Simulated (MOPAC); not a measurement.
# C6H12 (SMILES CC/C=C\CC) at PM6, part 2 of 2

MOPAC 23.2.5.

## 3. The doublet cation: a geometry optimisation at PM6

The input, run.mop:

```
PM6 DOUBLET UHF GNORM=0.05 CYCLES=300 CHARGE=1 DISP AUX(PRECISION=6) T=10M THREADS=1
C6H12

C     -1.226517 1    -2.478299 1     0.560297 1
C     -0.668131 1    -1.091357 1     0.875381 1
C      0.683510 1    -0.883773 1     0.258473 1
C      1.044662 1     0.166218 1    -0.485052 1
C      0.155883 1     1.314098 1    -0.863639 1
C      0.763870 1     2.654506 1    -0.452657 1
H     -2.224936 1    -2.610951 1     0.990766 1
H     -1.308247 1    -2.637062 1    -0.521652 1
H     -0.586212 1    -3.273224 1     0.959108 1
H     -1.384345 1    -0.312777 1     0.533791 1
H     -0.585375 1    -0.956086 1     1.974917 1
H      1.396842 1    -1.683031 1     0.469170 1
H      2.060424 1     0.242055 1    -0.877931 1
H     -0.011278 1     1.293798 1    -1.961497 1
H     -0.851917 1     1.204110 1    -0.407711 1
H      0.945965 1     2.693087 1     0.628044 1
H      1.723054 1     2.833813 1    -0.951404 1
H      0.098189 1     3.486340 1    -0.706694 1
```

Run with:

```bash
$ mopac run.mop
```

run.out:

```text
MOPAC v23.2.5
PM6 CALCULATION RESULTS

 *  PM6        - The PM6 Hamiltonian to be used
 *  DOUBLET    - SPIN STATE DEFINED AS A DOUBLET
 *  UHF        - UNRESTRICTED HARTREE-FOCK CALCULATION
 *
 *
 *
 *                 CHARGE ON SYSTEM = +1
 *
 *
 *
 *  THREADS=1  - MULTI-THREADING NOT USED
 *  CYCLES=    - DO A MAXIMUM OF 300 STEPS
 *  GNORM      - EXIT WHEN GRADIENT NORM DROPS BELOW 0.050
 *  AUX        - OUTPUT AUXILIARY INFORMATION
 *  DISP       - PRINT DISPERSION AND HYDROGEN BOND ENERGIES
PM6 DOUBLET UHF GNORM=0.05 CYCLES=300 CHARGE=1 DISP AUX(PRECISION=6) T=10M THREADS=1
 C6H12

   ATOM   CHEMICAL          X               Y               Z
  NUMBER   SYMBOL      (ANGSTROMS)     (ANGSTROMS)     (ANGSTROMS)

     1       C         -1.22651700  *  -2.47829900  *   0.56029700  *
     2       C         -0.66813100  *  -1.09135700  *   0.87538100  *
     3       C          0.68351000  *  -0.88377300  *   0.25847300  *
     4       C          1.04466200  *   0.16621800  *  -0.48505200  *
     5       C          0.15588300  *   1.31409800  *  -0.86363900  *
     6       C          0.76387000  *   2.65450600  *  -0.45265700  *
     7       H         -2.22493600  *  -2.61095100  *   0.99076600  *
     8       H         -1.30824700  *  -2.63706200  *  -0.52165200  *
     9       H         -0.58621200  *  -3.27322400  *   0.95910800  *
    10       H         -1.38434500  *  -0.31277700  *   0.53379100  *
    11       H         -0.58537500  *  -0.95608600  *   1.97491700  *
    12       H          1.39684200  *  -1.68303100  *   0.46917000  *
    13       H          2.06042400  *   0.24205500  *  -0.87793100  *
    14       H         -0.01127800  *   1.29379800  *  -1.96149700  *
    15       H         -0.85191700  *   1.20411000  *  -0.40771100  *
    16       H          0.94596500  *   2.69308700  *   0.62804400  *
    17       H          1.72305400  *   2.83381300  *  -0.95140400  *
    18       H          0.09818900  *   3.48634000  *  -0.70669400  *

          CARTESIAN COORDINATES

    NO.       ATOM           X           Y           Z

     1         C         -1.2265     -2.4783      0.5603
     2         C         -0.6681     -1.0914      0.8754
     3         C          0.6835     -0.8838      0.2585
     4         C          1.0447      0.1662     -0.4851
     5         C          0.1559      1.3141     -0.8636
     6         C          0.7639      2.6545     -0.4527
     7         H         -2.2249     -2.6110      0.9908
     8         H         -1.3082     -2.6371     -0.5217
     9         H         -0.5862     -3.2732      0.9591
    10         H         -1.3843     -0.3128      0.5338
    11         H         -0.5854     -0.9561      1.9749
    12         H          1.3968     -1.6830      0.4692
    13         H          2.0604      0.2421     -0.8779
    14         H         -0.0113      1.2938     -1.9615
    15         H         -0.8519      1.2041     -0.4077
    16         H          0.9460      2.6931      0.6280
    17         H          1.7231      2.8338     -0.9514
    18         H          0.0982      3.4863     -0.7067

           Empirical Formula: C6 H12  =    18 atoms

      MOLECULAR POINT GROUP   :   C1

 DOUBLET STATE CALCULATION

          UHF CALCULATION, NO. OF ALPHA ELECTRONS =   18
                           NO. OF BETA  ELECTRONS =   17

          Geometry optimization using EF

          DIAGONAL MATRIX USED AS START HESSIAN

 CYCLE:     1 TIME:   0.012 TIME LEFT: 10.00M  GRAD.:   185.839 HEAT:  197.1105
 CYCLE:     2 TIME:   0.012 TIME LEFT: 10.00M  GRAD.:    84.692 HEAT:  192.7166
 CYCLE:     3 TIME:   0.004 TIME LEFT: 10.00M  GRAD.:    48.519 HEAT:  191.7479
 CYCLE:     4 TIME:   0.016 TIME LEFT: 10.00M  GRAD.:    27.848 HEAT:  190.9147
 CYCLE:     5 TIME:   0.008 TIME LEFT: 10.00M  GRAD.:    11.288 HEAT:  190.6888
 CYCLE:     6 TIME:   0.012 TIME LEFT: 10.00M  GRAD.:     9.399 HEAT:  190.6372
 CYCLE:     7 TIME:   0.004 TIME LEFT: 10.00M  GRAD.:     7.312 HEAT:  190.5869
 CYCLE:     8 TIME:   0.004 TIME LEFT: 10.00M  GRAD.:    13.377 HEAT:  190.5739
 CYCLE:     9 TIME:   0.012 TIME LEFT: 10.00M  GRAD.:     7.573 HEAT:  190.5235
 CYCLE:    10 TIME:   0.004 TIME LEFT: 10.00M  GRAD.:     9.772 HEAT:  190.5126
 CYCLE:    11 TIME:   0.004 TIME LEFT: 10.00M  GRAD.:     4.777 HEAT:  190.4669
 CYCLE:    12 TIME:   0.004 TIME LEFT: 10.00M  GRAD.:     6.537 HEAT:  190.4342
 CYCLE:    13 TIME:   0.008 TIME LEFT: 10.00M  GRAD.:     7.904 HEAT:  190.3795
 CYCLE:    14 TIME:   0.008 TIME LEFT: 10.00M  GRAD.:     6.105 HEAT:  190.2818
 CYCLE:    15 TIME:   0.004 TIME LEFT: 10.00M  GRAD.:     6.692 HEAT:  190.1635
 CYCLE:    16 TIME:   0.008 TIME LEFT: 10.00M  GRAD.:     7.519 HEAT:  189.9938
 CYCLE:    17 TIME:   0.008 TIME LEFT: 10.00M  GRAD.:    10.259 HEAT:  189.7724
 CYCLE:    18 TIME:   0.008 TIME LEFT: 10.00M  GRAD.:    16.509 HEAT:  189.4710
 CYCLE:    19 TIME:   0.012 TIME LEFT: 10.00M  GRAD.:    24.192 HEAT:  189.3803
 CYCLE:    20 TIME:   0.004 TIME LEFT: 10.00M  GRAD.:    12.228 HEAT:  189.1322
 CYCLE:    21 TIME:   0.012 TIME LEFT: 10.00M  GRAD.:    14.446 HEAT:  189.0297
 CYCLE:    22 TIME:   0.008 TIME LEFT: 10.00M  GRAD.:     6.519 HEAT:  188.8873
 CYCLE:    23 TIME:   0.008 TIME LEFT: 10.00M  GRAD.:     8.867 HEAT:  188.8454
 CYCLE:    24 TIME:   0.004 TIME LEFT: 10.00M  GRAD.:     4.515 HEAT:  188.7959
 CYCLE:    25 TIME:   0.004 TIME LEFT: 10.00M  GRAD.:     4.230 HEAT:  188.7795
 CYCLE:    26 TIME:   0.008 TIME LEFT: 10.00M  GRAD.:     3.618 HEAT:  188.7558
 CYCLE:    27 TIME:   0.004 TIME LEFT: 10.00M  GRAD.:     2.171 HEAT:  188.7452
 CYCLE:    28 TIME:   0.008 TIME LEFT: 10.00M  GRAD.:     1.964 HEAT:  188.7373
 CYCLE:    29 TIME:   0.004 TIME LEFT: 10.00M  GRAD.:     2.370 HEAT:  188.7216
 CYCLE:    30 TIME:   0.004 TIME LEFT: 10.00M  GRAD.:     2.203 HEAT:  188.7117
 CYCLE:    31 TIME:   0.008 TIME LEFT: 10.00M  GRAD.:     2.104 HEAT:  188.7029
 CYCLE:    32 TIME:   0.004 TIME LEFT: 10.00M  GRAD.:     1.793 HEAT:  188.6963
 CYCLE:    33 TIME:   0.008 TIME LEFT: 10.00M  GRAD.:     2.082 HEAT:  188.6842
 CYCLE:    34 TIME:   0.004 TIME LEFT: 10.00M  GRAD.:     1.920 HEAT:  188.6790
 CYCLE:    35 TIME:   0.004 TIME LEFT: 10.00M  GRAD.:     1.836 HEAT:  188.6722
 CYCLE:    36 TIME:   0.008 TIME LEFT: 10.00M  GRAD.:     1.620 HEAT:  188.6678
 CYCLE:    37 TIME:   0.004 TIME LEFT: 10.00M  GRAD.:     2.606 HEAT:  188.6569
 CYCLE:    38 TIME:   0.008 TIME LEFT: 10.00M  GRAD.:     2.798 HEAT:  188.6460
 CYCLE:    39 TIME:   0.008 TIME LEFT: 10.00M  GRAD.:     5.974 HEAT:  188.6155
 CYCLE:    40 TIME:   0.004 TIME LEFT: 10.00M  GRAD.:     3.708 HEAT:  188.5961
 CYCLE:    41 TIME:   0.004 TIME LEFT: 10.00M  GRAD.:     2.257 HEAT:  188.5689
 CYCLE:    42 TIME:   0.008 TIME LEFT: 10.00M  GRAD.:     2.990 HEAT:  188.5440
 CYCLE:    43 TIME:   0.008 TIME LEFT: 10.00M  GRAD.:     2.483 HEAT:  188.5166
 CYCLE:    44 TIME:   0.004 TIME LEFT: 10.00M  GRAD.:     2.074 HEAT:  188.4949
 CYCLE:    45 TIME:   0.008 TIME LEFT:  9.99M  GRAD.:     1.652 HEAT:  188.4848
 CYCLE:    46 TIME:   0.008 TIME LEFT:  9.99M  GRAD.:     1.998 HEAT:  188.4705
 CYCLE:    47 TIME:   0.004 TIME LEFT:  9.99M  GRAD.:     1.640 HEAT:  188.4642
 CYCLE:    48 TIME:   0.008 TIME LEFT:  9.99M  GRAD.:     2.829 HEAT:  188.4561
 CYCLE:    49 TIME:   0.008 TIME LEFT:  9.99M  GRAD.:     1.929 HEAT:  188.4476
 CYCLE:    50 TIME:   0.004 TIME LEFT:  9.99M  GRAD.:     1.434 HEAT:  188.4426
 CYCLE:    51 TIME:   0.008 TIME LEFT:  9.99M  GRAD.:     2.013 HEAT:  188.4291
 CYCLE:    52 TIME:   0.008 TIME LEFT:  9.99M  GRAD.:     1.737 HEAT:  188.4203
 CYCLE:    53 TIME:   0.004 TIME LEFT:  9.99M  GRAD.:     1.613 HEAT:  188.4065
 CYCLE:    54 TIME:   0.008 TIME LEFT:  9.99M  GRAD.:     1.757 HEAT:  188.3940
 CYCLE:    55 TIME:   0.008 TIME LEFT:  9.99M  GRAD.:     1.965 HEAT:  188.3807
 CYCLE:    56 TIME:   0.004 TIME LEFT:  9.99M  GRAD.:     2.019 HEAT:  188.3645
 CYCLE:    57 TIME:   0.008 TIME LEFT:  9.99M  GRAD.:     2.155 HEAT:  188.3535
 CYCLE:    58 TIME:   0.008 TIME LEFT:  9.99M  GRAD.:     2.053 HEAT:  188.3391
 CYCLE:    59 TIME:   0.008 TIME LEFT:  9.99M  GRAD.:     1.995 HEAT:  188.3237
 CYCLE:    60 TIME:   0.004 TIME LEFT:  9.99M  GRAD.:     1.678 HEAT:  188.3132
 CYCLE:    61 TIME:   0.008 TIME LEFT:  9.99M  GRAD.:     1.826 HEAT:  188.3025
 CYCLE:    62 TIME:   0.008 TIME LEFT:  9.99M  GRAD.:     3.684 HEAT:  188.2977
 CYCLE:    63 TIME:   0.008 TIME LEFT:  9.99M  GRAD.:     1.591 HEAT:  188.2865
 CYCLE:    64 TIME:   0.004 TIME LEFT:  9.99M  GRAD.:     1.514 HEAT:  188.2768
 CYCLE:    65 TIME:   0.008 TIME LEFT:  9.99M  GRAD.:     1.102 HEAT:  188.2695
 CYCLE:    66 TIME:   0.008 TIME LEFT:  9.99M  GRAD.:     1.172 HEAT:  188.2626
 CYCLE:    67 TIME:   0.008 TIME LEFT:  9.99M  GRAD.:     1.840 HEAT:  188.2584
 CYCLE:    68 TIME:   0.008 TIME LEFT:  9.99M  GRAD.:     1.215 HEAT:  188.2547
 CYCLE:    69 TIME:   0.004 TIME LEFT:  9.99M  GRAD.:     1.072 HEAT:  188.2512
 CYCLE:    70 TIME:   0.008 TIME LEFT:  9.99M  GRAD.:     1.874 HEAT:  188.2459
 CYCLE:    71 TIME:   0.008 TIME LEFT:  9.99M  GRAD.:     1.771 HEAT:  188.2401
 CYCLE:    72 TIME:   0.008 TIME LEFT:  9.99M  GRAD.:     4.298 HEAT:  188.2313
 CYCLE:    73 TIME:   0.004 TIME LEFT:  9.99M  GRAD.:     2.527 HEAT:  188.2100
 CYCLE:    74 TIME:   0.008 TIME LEFT:  9.99M  GRAD.:     2.018 HEAT:  188.1997
 CYCLE:    75 TIME:   0.004 TIME LEFT:  9.99M  GRAD.:     2.618 HEAT:  188.1740
 CYCLE:    76 TIME:   0.008 TIME LEFT:  9.99M  GRAD.:     2.319 HEAT:  188.1554
 CYCLE:    77 TIME:   0.008 TIME LEFT:  9.99M  GRAD.:     4.884 HEAT:  188.1399
 CYCLE:    78 TIME:   0.004 TIME LEFT:  9.99M  GRAD.:     1.812 HEAT:  188.1283
 CYCLE:    79 TIME:   0.008 TIME LEFT:  9.99M  GRAD.:     2.068 HEAT:  188.1177
 CYCLE:    80 TIME:   0.004 TIME LEFT:  9.99M  GRAD.:     1.122 HEAT:  188.1129
 CYCLE:    81 TIME:   0.008 TIME LEFT:  9.99M  GRAD.:     1.234 HEAT:  188.1095
 CYCLE:    82 TIME:   0.004 TIME LEFT:  9.99M  GRAD.:     2.503 HEAT:  188.1095
 CYCLE:    83 TIME:   0.008 TIME LEFT:  9.99M  GRAD.:     1.074 HEAT:  188.1050
 CYCLE:    84 TIME:   0.004 TIME LEFT:  9.99M  GRAD.:     0.798 HEAT:  188.1033
 CYCLE:    85 TIME:   0.023 TIME LEFT:  9.99M  GRAD.:     0.916 HEAT:  188.1030
 CYCLE:    86 TIME:   0.004 TIME LEFT:  9.99M  GRAD.:     0.982 HEAT:  188.1029
 CYCLE:    87 TIME:   0.008 TIME LEFT:  9.99M  GRAD.:     0.564 HEAT:  188.1024
 CYCLE:    88 TIME:   0.004 TIME LEFT:  9.99M  GRAD.:     0.464 HEAT:  188.1017
 CYCLE:    89 TIME:   0.008 TIME LEFT:  9.99M  GRAD.:     0.477 HEAT:  188.1012
 CYCLE:    90 TIME:   0.004 TIME LEFT:  9.99M  GRAD.:     0.261 HEAT:  188.1011
 CYCLE:    91 TIME:   0.004 TIME LEFT:  9.99M  GRAD.:     0.504 HEAT:  188.1011
 CYCLE:    92 TIME:   0.008 TIME LEFT:  9.99M  GRAD.:     0.130 HEAT:  188.1009
 CYCLE:    93 TIME:   0.004 TIME LEFT:  9.99M  GRAD.:     0.090 HEAT:  188.1009
 CYCLE:    94 TIME:   0.004 TIME LEFT:  9.99M  GRAD.:     0.147 HEAT:  188.1009
 CYCLE:    95 TIME:   0.004 TIME LEFT:  9.99M  GRAD.:     0.058 HEAT:  188.1009
 CYCLE:    96 TIME:   0.004 TIME LEFT:  9.99M  GRAD.:     0.058 HEAT:  188.1009
 CYCLE:    97 TIME:   0.008 TIME LEFT:  9.99M  GRAD.:     0.039 HEAT:  188.1009

     GRADIENT =  0.03935 IS LESS THAN CUTOFF =  0.05000

 -------------------------------------------------------------------------------
 PM6 DOUBLET UHF GNORM=0.05 CYCLES=300 CHARGE=1 DISP AUX(PRECISION=6) T=10M THREADS=1
 C6H12

     GEOMETRY OPTIMISED USING EIGENVECTOR FOLLOWING (EF).
     SCF FIELD WAS ACHIEVED

                              PM6 CALCULATION

          FINAL HEAT OF FORMATION =        188.10087 KCAL/MOL =     787.01402 KJ/MOL

          TOTAL ENERGY            =     -20514.46456 KCAL/MOL = ELECTRONIC ENERGY + CORE-CORE REPULSION
          ENERGY OF ATOMS         =      20702.56543 KCAL/MOL
                              SUM =        188.10087 KCAL/MOL
          DISPERSION ENERGY       =          0.00000 KCAL/MOL
                              SUM =        188.10087 KCAL/MOL = FINAL HEAT OF FORMATION

          TOTAL ENERGY            =       -889.59138 EV
          ELECTRONIC ENERGY       =      -4016.62757 EV
          CORE-CORE REPULSION     =       3127.03619 EV
          COSMO AREA              =        149.73 SQUARE ANGSTROMS
          COSMO VOLUME            =        137.74 CUBIC ANGSTROMS

          GRADIENT NORM           =          0.03935          =       0.00927 PER ATOM
          IONIZATION POTENTIAL    =         15.503040 EV
          ALPHA SOMO LUMO (EV)    =        -15.503 -6.263
          BETA  SOMO LUMO (EV)    =        -16.500 -7.744
          NO. OF ALPHA ELECTRONS  =         18
          NO. OF BETA  ELECTRONS  =         17
          MOLECULAR WEIGHT        =         84.1608         POINT GROUP:  C2

          MOLECULAR DIMENSIONS (Angstroms)

            Atom       Atom       Distance
            H    17    H     7     7.30803
            H    18    H    12     3.86139
            H    14    H    16     2.52875

          SCF CALCULATIONS        =        106

          WALL-CLOCK TIME         =      0.660 SECONDS
          COMPUTATION TIME        =      0.659 SECONDS

   ATOM   CHEMICAL          X               Y               Z
  NUMBER   SYMBOL      (ANGSTROMS)     (ANGSTROMS)     (ANGSTROMS)

     1       C         -1.13450419  *  -2.72827995  *   0.71825338  *
     2       C         -0.83743154  *  -1.24608959  *   0.54913329  *
     3       C          0.49945909  *  -0.95944848  *   0.04431319  *
     4       C          1.00550899  *   0.33624944  *  -0.21187658  *
     5       C          0.18762832  *   1.50699940  *  -0.50271534  *
     6       C          0.98181520  *   2.79192613  *  -0.68241078  *
     7       H         -2.15892429  *  -2.89084172  *   1.09516025  *
     8       H         -1.06516866  *  -3.28734476  *  -0.22617440  *
     9       H         -0.46532896  *  -3.21699809  *   1.44173031  *
    10       H         -1.62080389  *  -0.77260583  *  -0.11169777  *
    11       H         -1.02351230  *  -0.71098216  *   1.52577140  *
    12       H          1.16851406  *  -1.82438610  *  -0.14273032  *
    13       H          2.10614787  *   0.47504777  *  -0.19993155  *
    14       H         -0.45298762  *   1.33074078  *  -1.41627334  *
    15       H         -0.60075779  *   1.65213361  *   0.29126226  *
    16       H          1.56146530  *   3.06300101  *   0.21197200  *
    17       H          1.68253941  *   2.74510924  *  -1.52904901  *
    18       H          0.31635043  *   3.64828111  *  -0.88671322  *

                             CARTESIAN COORDINATES

   1    C       -1.134504195    -2.728279951     0.718253380
   2    C       -0.837431541    -1.246089593     0.549133288
   3    C        0.499459092    -0.959448476     0.044313188
   4    C        1.005508987     0.336249441    -0.211876580
   5    C        0.187628324     1.506999405    -0.502715341
   6    C        0.981815203     2.791926128    -0.682410779
   7    H       -2.158924287    -2.890841721     1.095160251
   8    H       -1.065168659    -3.287344764    -0.226174402
   9    H       -0.465328956    -3.216998087     1.441730308
  10    H       -1.620803885    -0.772605832    -0.111697771
  11    H       -1.023512295    -0.710982161     1.525771402
  12    H        1.168514058    -1.824386103    -0.142730316
  13    H        2.106147867     0.475047770    -0.199931551
  14    H       -0.452987621     1.330740778    -1.416273336
  15    H       -0.600757794     1.652133609     0.291262265
  16    H        1.561465296     3.063001007     0.211972000
  17    H        1.682539410     2.745109239    -1.529049011
  18    H        0.316350433     3.648281105    -0.886713218

           Empirical Formula: C6 H12  =    18 atoms

      MOLECULAR POINT GROUP   :   C2

          ALPHA EIGENVALUES
 -34.71401 -32.63468 -30.49681 -27.21740 -26.65363 -24.34125 -21.63461 -20.78481
 -20.73491 -19.92260 -18.84664 -18.16635 -17.61684 -17.29094 -16.98334 -16.83415
 -16.66355 -15.50304  -6.26272  -2.04821  -1.73015  -1.50034  -0.76360  -0.50196
  -0.15482  -0.12107  -0.02376   0.06361   0.75649   0.96752   1.75879   1.76190
   1.77585   1.77743   2.74056   2.74298

           BETA EIGENVALUES
 -34.52763 -32.56858 -30.33424 -27.16387 -26.52354 -24.19691 -21.44745 -20.57038
 -20.25644 -19.71701 -18.77355 -18.14545 -17.54016 -16.94452 -16.86650 -16.74551
 -16.49963  -7.74393  -4.88356  -1.90358  -1.53746  -1.34099  -0.73211  -0.44501
  -0.04419  -0.03389   0.09691   0.16977   0.81886   1.03287   1.76002   1.76325
   1.78007   1.78115   2.74143   2.74385

              NET ATOMIC CHARGES AND DIPOLE CONTRIBUTIONS

  ATOM NO.   TYPE          CHARGE      No. of ELECS.   s-Pop       p-Pop
    1          C          -0.455575        4.4556     1.08173     3.37384
    2          C          -0.311765        4.3118     1.08608     3.22568
    3          C           0.091335        3.9087     1.17789     2.73078
    4          C           0.091552        3.9084     1.17787     2.73058
    5          C          -0.312084        4.3121     1.08606     3.22602
    6          C          -0.455405        4.4554     1.08176     3.37365
    7          H           0.188074        0.8119     0.81193
    8          H           0.175760        0.8242     0.82424
    9          H           0.177002        0.8230     0.82300
   10          H           0.215681        0.7843     0.78432
   11          H           0.218104        0.7819     0.78190
   12          H           0.201420        0.7986     0.79858
   13          H           0.201476        0.7985     0.79852
   14          H           0.219181        0.7808     0.78082
   15          H           0.214482        0.7855     0.78552
   16          H           0.175743        0.8243     0.82426
   17          H           0.176967        0.8230     0.82303
   18          H           0.188054        0.8119     0.81195
 DIPOLE           X         Y         Z       TOTAL
 POINT-CHG.     0.630    -0.265    -0.103     0.691
 HYBRID         0.015    -0.007    -0.008     0.018
 SUM            0.645    -0.273    -0.111     0.709

          ATOMIC ORBITAL ELECTRON POPULATIONS

     Atom    s        px        py        pz
    1  C   1.08173   1.20745   0.96599   1.20041
    2  C   1.08608   0.99017   1.09198   1.14352
    3  C   1.17789   1.00133   1.02915   0.70031
    4  C   1.17787   1.10917   0.95501   0.66639
    5  C   1.08606   1.07792   0.99044   1.15767
    6  C   1.08176   1.14665   1.02827   1.19873
    7  H   0.81193
    8  H   0.82424
    9  H   0.82300
   10  H   0.78432
   11  H   0.78190
   12  H   0.79858
   13  H   0.79852
   14  H   0.78082
   15  H   0.78552
   16  H   0.82426
   17  H   0.82303
   18  H   0.81195

                    (SZ)    =    0.500000
                    (S**2)  =    0.753425

          ATOMIC ORBITAL SPIN POPULATIONS

    Atom   Total    s     px     py     pz
         Atomic
    1  C  0.0001 -0.000  0.000 -0.000  0.000
    2  C  0.0072 -0.003  0.002 -0.002  0.010
    3  C  0.4335  0.007  0.088  0.005  0.333
    4  C  0.4337  0.007  0.019  0.031  0.377
    5  C  0.0069 -0.003 -0.009  0.002  0.017
    6  C  0.0002 -0.000 -0.000  0.000  0.000
    7  H -0.0003 -0.000
    8  H  0.0007  0.001
    9  H  0.0012  0.001
   10  H  0.0387  0.039
   11  H  0.0288  0.029
   12  H -0.0098 -0.010
   13  H -0.0098 -0.010
   14  H  0.0299  0.030
   15  H  0.0373  0.037
   16  H  0.0007  0.001
   17  H  0.0011  0.001
   18  H -0.0002 -0.000

 *                    *
 * JOB ENDED NORMALLY *
 *                    *

 TOTAL JOB TIME:             0.66 SECONDS

 == MOPAC DONE ==
```

It took 0.69 s on 1 thread of Arm Neoverse N1, shared host.

The path in brief:

```csv
step,energy from the first frame kept (eV),largest force (eV/Å)
0,0.0000,5.4847
4,-0.2785,0.1895
8,-0.2856,0.1732
12,-0.2919,0.1809
16,-0.3182,0.2372
20,-0.3504,0.3721
24,-0.3613,0.0922
28,-0.3638,0.0390
32,-0.3654,0.0373
36,-0.3666,0.0569
40,-0.3704,0.0419
44,-0.3740,0.0394
48,-0.3757,0.0325
52,-0.3774,0.0264
56,-0.3797,0.0358
60,-0.3819,0.0293
64,-0.3834,0.0176
68,-0.3842,0.0231
72,-0.3860,0.0455
76,-0.3890,0.0964
80,-0.3903,0.0205
84,-0.3906,0.0154
88,-0.3907,0.0095
92,-0.3907,0.0014
96,-0.3907,0.0007
```

After the run. Some bond lengths: C1–C2 1.521 Å, C2–C3 1.457 Å, C3–C4 1.414 Å, C4–C5 1.457 Å, C5–C6 1.521 Å, C1–H7 1.104 Å, C1–H8 1.100 Å, C1–H9 1.100 Å, C2–H10 1.129 Å, C2–H11 1.129 Å, C3–H12 1.109 Å, C4–H13 1.109 Å, C5–H14 1.130 Å, C5–H15 1.128 Å, C6–H16 1.100 Å, C6–H17 1.100 Å. Some angles: C1–C2–C3 114.2°, C2–C3–C4 124.8°, C3–C4–C5 124.8°, C4–C5–C6 114.1°, C1–C2–H10 109.8°, C1–C2–H11 109.5°, C3–C2–H10 110.6°, C3–C2–H11 111.0°, C2–C1–H7 111.3°, C2–C1–H8 112.8°.

## 4. Outcome

This closing draws on all 2 parts.

Level: PM6.

| quantity | value |
| --- | --- |
| run 1, PM6: total energy at the end | -33.01025 Eh |
| run 1, PM6: dipole moment | 0.32 D |
| run 1, PM6: HOMO energy | -9.53 eV |
| run 1, PM6: LUMO energy | 1.43 eV |
| run 1, PM6: HOMO–LUMO gap | 10.96 eV |
| run 1, PM6: heat of formation | -11.7 kcal/mol |
| doublet cation: total energy at the end | -32.69188 Eh |
| doublet cation: HOMO energy (over α and β) | -15.50 eV |
| doublet cation: LUMO energy (over α and β) | -7.74 eV |
| doublet cation: heat of formation | 188.1 kcal/mol |
| doublet cation: ⟨S²⟩ | 0.753 |
| adiabatic ionisation energy (to the doublet cation, no zero-point term) | 8.663 eV |

**Reading.** The adiabatic ionisation energy (to the doublet cation, no zero-point term) is 8.66 eV (200 kcal/mol). The optimisation (run 1, PM6) took 91 steps and changed the energy by -0.146 eV. The measured heat of formation at 298 K is -11.4 kcal/mol (CRC Handbook of Chemistry and Physics); the method is off by -0.3 kcal/mol. The optimisation (doublet cation) took 96 steps and changed the energy by -0.391 eV.
